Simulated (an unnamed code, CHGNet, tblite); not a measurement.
## Equilibrium lattice constant a of chalcopyrite ZnGeP₂: levels of theory against measurement

Reference value: 5.463 Å (measured, temperature not stated, not corrected to a static lattice; as tabulated in Rashkeev et al. (1999), arXiv:cond-mat/9809378).

**Question.** What do IPEA1-xTB, CHGNet 0.3.0, LDA, PBE, PBEsol-D3(BJ), rVV10, HSE06 give, and how far is each from the reference?

**Answer.** 
| level (code) | value (Å) | difference (%) |
|---|---|---|
| IPEA1-xTB (tblite) | 5.595 | +2.42 |
| CHGNet 0.3.0 | 5.535 | +1.32 |
| LDA (unnamed code) | 5.374 | -1.63 |
| PBE (unnamed code) | 5.500 | +0.68 |
| PBEsol-D3(BJ) (unnamed code) | 5.374 | -1.63 |
| rVV10 (unnamed code) | 5.521 | +1.06 |
| HSE06 (unnamed code) | 5.473 | +0.18 |

Leaving aside IPEA1-xTB (doubt noted below): The reference's temperature isn't stated, so close values are not ranked against it. Off by more than 1.25 %, or 1.75 % on the side where a correction would as a rule narrow the miss (bounds picked here): CHGNet 0.3.0 (+1.32 %).

The measured value isn't corrected to a static lattice, so vibrations enter the comparison.  IPEA1-xTB: this parameter set was refitted to ionisation energies, not structures. IPEA1-xTB: the run uses a supercell at the zone centre in place of a k mesh. Cutoffs and k meshes differ between the levels. The unnamed code's density-functional and Hartree–Fock values are scalar-relativistic unless marked +SOC, with PAW data made under PBE.

Machine-learned potentials (CHGNet 0.3.0) are trained on DFT data: a solid inside that data is no test of them.

Differences are worked out from the printed values.

The unnamed code is a first-principles code.
